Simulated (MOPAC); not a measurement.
A run for MOPAC: PM7 on CH6Si (SMILES C[SiH3]).

```
PM7 1SCF PRECISE CHARGE=0 THREADS=1
CH6Si

C      0.33057049 1     0.79650801 1     5.06612237 1
Si    -0.21887585 1    -0.25298267 1     3.61581040 1
H      0.07533754 1     1.84546996 1     4.90685883 1
H      1.41002985 1     0.72720566 1     5.21038777 1
H     -0.15584137 1     0.46569109 1     5.98564966 1
H     -1.67973427 1    -0.14914290 1     3.39460891 1
H      0.13869320 1    -1.67703675 1     3.81060264 1
H      0.45777707 1     0.21237477 1     2.37253275 1
```

Output:

```
*******************************************************************************
 **                                                                           **
 **                              MOPAC v23.2.5                                **
 **                                                                           **
 *******************************************************************************
 ** MOPAC's Digital Object Identifier: https://doi.org/10.5281/zenodo.6511958 **
 **                                                                           **
 ** Please cite the open-source release paper for use of this MOPAC version:  **
 ** J. E. Moussa and J. J. P. Stewart (2026)                                  **
 ** MOPAC: An open-source semiempirical molecular orbital program             **
 ** J. Open Source Softw., 11(119), 8025, https://doi.org/10.21105/joss.08025 **
 *******************************************************************************

                              PM7 CALCULATION RESULTS

 *******************************************************************************
 *  PM7        - The PM7 Hamiltonian to be used
 *
 *
 *
 *                 CHARGE ON SYSTEM = 0
 *
 *
 *
 *  PRECISE    - TIGHTER CRITERIA TO BE USED
 *  1SCF       - DO 1 SCF AND THEN STOP
 *  THREADS=1  - MULTI-THREADING NOT USED
 *  T=         - A TIME OF 172800.0 SECONDS REQUESTED
 *  DUMP=N     - RESTART FILE WRITTEN EVERY 7200.0 SECONDS REQUESTED
 *******************************************************************************
PM7 1SCF PRECISE CHARGE=0 THREADS=1
 CH6Si

   ATOM   CHEMICAL          X               Y               Z
  NUMBER   SYMBOL      (ANGSTROMS)     (ANGSTROMS)     (ANGSTROMS)

     1       C          0.33057049  *   0.79650801  *   5.06612237  *
     2      Si         -0.21887585  *  -0.25298267  *   3.61581040  *
     3       H          0.07533754  *   1.84546996  *   4.90685883  *
     4       H          1.41002985  *   0.72720566  *   5.21038777  *
     5       H         -0.15584137  *   0.46569109  *   5.98564966  *
     6       H         -1.67973427  *  -0.14914290  *   3.39460891  *
     7       H          0.13869320  *  -1.67703675  *   3.81060264  *
     8       H          0.45777707  *   0.21237477  *   2.37253275  *



          CARTESIAN COORDINATES

    NO.       ATOM           X           Y           Z

     1         C          0.3306      0.7965      5.0661
     2        Si         -0.2189     -0.2530      3.6158
     3         H          0.0753      1.8455      4.9069
     4         H          1.4100      0.7272      5.2104
     5         H         -0.1558      0.4657      5.9856
     6         H         -1.6797     -0.1491      3.3946
     7         H          0.1387     -1.6770      3.8106
     8         H          0.4578      0.2124      2.3725

 General Reference for PM7:
 "Optimization of Parameters for Semiempirical Methods VI: More Modifications to the
 NDDO Approximations and Re-optimization of Parameters", J. J. P. Stewart, J. Mol. Mod., 1:32, 19 (2013)
 https://link.springer.com/article/10.1007/s00894-012-1667-x

           Empirical Formula: C H6 Si  =     8 atoms



      MOLECULAR POINT GROUP   :   Cs


      RHF CALCULATION, NO. OF DOUBLY OCCUPIED LEVELS = 7


 -------------------------------------------------------------------------------
 PM7 1SCF PRECISE CHARGE=0 THREADS=1
 CH6Si



     1SCF WAS SPECIFIED, SO BFGS WAS NOT USED
     SCF FIELD WAS ACHIEVED


                              PM7 CALCULATION
                                                       MOPAC v23.2.5 Linux




          FINAL HEAT OF FORMATION =         -4.86936 KCAL/MOL =     -20.37340 KJ/MOL


          COSMO AREA              =         95.83 SQUARE ANGSTROMS
          COSMO VOLUME            =         81.72 CUBIC ANGSTROMS

          IONIZATION POTENTIAL    =         11.768304 EV
          HOMO LUMO ENERGIES (EV) =        -11.768  1.860
          NO. OF FILLED LEVELS    =          7
          MOLECULAR WEIGHT        =         46.1439         POINT GROUP:  Cs

          MOLECULAR DIMENSIONS (Angstroms)

            Atom       Atom       Distance
            H     7    H     3     3.68969
            H     4    H     6     3.44400
            H     8    H     5     3.30304


          SCF CALCULATIONS        =          1





   ATOM   CHEMICAL          X               Y               Z
  NUMBER   SYMBOL      (ANGSTROMS)     (ANGSTROMS)     (ANGSTROMS)

     1       C          0.33057049  *   0.79650801  *   5.06612237  *
     2      Si         -0.21887585  *  -0.25298267  *   3.61581040  *
     3       H          0.07533754  *   1.84546996  *   4.90685883  *
     4       H          1.41002985  *   0.72720566  *   5.21038777  *
     5       H         -0.15584137  *   0.46569109  *   5.98564966  *
     6       H         -1.67973427  *  -0.14914290  *   3.39460891  *
     7       H          0.13869320  *  -1.67703675  *   3.81060264  *
     8       H          0.45777707  *   0.21237477  *   2.37253275  *

                             CARTESIAN COORDINATES

   1    C        0.330570490     0.796508010     5.066122370
   2   Si       -0.218875850    -0.252982670     3.615810400
   3    H        0.075337540     1.845469960     4.906858830
   4    H        1.410029850     0.727205660     5.210387770
   5    H       -0.155841370     0.465691090     5.985649660
   6    H       -1.679734270    -0.149142900     3.394608910
   7    H        0.138693200    -1.677036750     3.810602640
   8    H        0.457777070     0.212374770     2.372532750


           Empirical Formula: C H6 Si  =     8 atoms



      MOLECULAR POINT GROUP   :   Cs


                  EIGENVALUES
 -25.44789 -17.04487 -14.25427 -14.24964 -12.12396 -12.04726 -11.76830   1.85953
   2.56893   2.64687   5.75666   5.76662   7.00969   8.12495  21.24952  21.28566
  22.08955  22.11411  22.53422


              NET ATOMIC CHARGES AND DIPOLE CONTRIBUTIONS

  ATOM NO.   TYPE          CHARGE      No. of ELECS.   s-Pop       p-Pop       d-Pop
    1          C          -0.639179        4.6392     1.04793     3.59125
    2         Si           0.049457        3.9505     0.90247     2.90876     0.13931
    3          H           0.170608        0.8294     0.82939
    4          H           0.170606        0.8294     0.82939
    5          H           0.169604        0.8304     0.83040
    6          H           0.025789        0.9742     0.97421
    7          H           0.025799        0.9742     0.97420
    8          H           0.027317        0.9727     0.97268
 DIPOLE           X         Y         Z       TOTAL
 POINT-CHG.    -0.107    -0.216    -0.324     0.404
 HYBRID         0.236     0.484     0.743     0.918
 SUM            0.128     0.267     0.420     0.514


          ATOMIC ORBITAL ELECTRON POPULATIONS

     Atom    s        px        py        pz      x^2-y^2     xz        z^2       yz        xy
    1  C   1.04793   1.18660   1.19582   1.20883
    2 Si   0.90247   1.01726   0.97482   0.91667   0.04026   0.02510   0.03744   0.02565   0.01086
    3  H   0.82939
    4  H   0.82939
    5  H   0.83040
    6  H   0.97421
    7  H   0.97420
    8  H   0.97268

 **********************
 *                    *
 * JOB ENDED NORMALLY *
 *                    *
 **********************




 == MOPAC DONE ==
```

The run finished.

Cost: very roughly 0.020 core-seconds.
